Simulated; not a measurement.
We consider zinc-blende HgS (metastable phase), described by r²SCAN+SOC (plane waves, PAW).

Settings: plane-wave cutoff 560 eV, 10×10×10 k mesh, Fermi–Dirac smearing 0.01 eV, PAW data made under PBE.

The volume scan:

| V (Å³/atom) | E − E_lowest (meV/atom) | P (GPa) |
|---|---|---|
| 24.210 | 19.60 | 4.32 |
| 24.725 | 8.36 | 2.71 |
| 25.240 | 2.01 | 1.27 |
| 25.755 | 0.00 | 0.00 |
| 26.270 | 1.87 | -1.14 |
| 26.785 | 7.19 | -2.15 |
| 27.300 | 15.57 | -3.05 |

Problem. Estimate the bulk modulus from the pressures at 25.240 and 26.270 Å³/atom, and compare it with a fit to all energies.

Solution. B = −V dP/dV. Between V = 25.240 and 26.270 Å³/atom, dP/dV = (-1.14 − (1.27))/(26.270 − 25.240) = -2.34 GPa per Å³/atom; at the midpoint 25.755 Å³/atom this gives B ≈ 60.3 GPa. The third-order Birch–Murnaghan fit gives V0 = 25.754 Å³/atom, B0 = 60.2 GPa, B′ = 4.8, which lies within 1 % of that estimate.

Measured, for comparison: equilibrium volume per atom 24.91 Å³/atom (295 K, not corrected to a static lattice; as tabulated in Cardona et al. (2009), arXiv:0908.2634). Computed less measured: equilibrium volume per atom +3.4 %.

Cost on a shared machine: roughly 11 core-minutes.
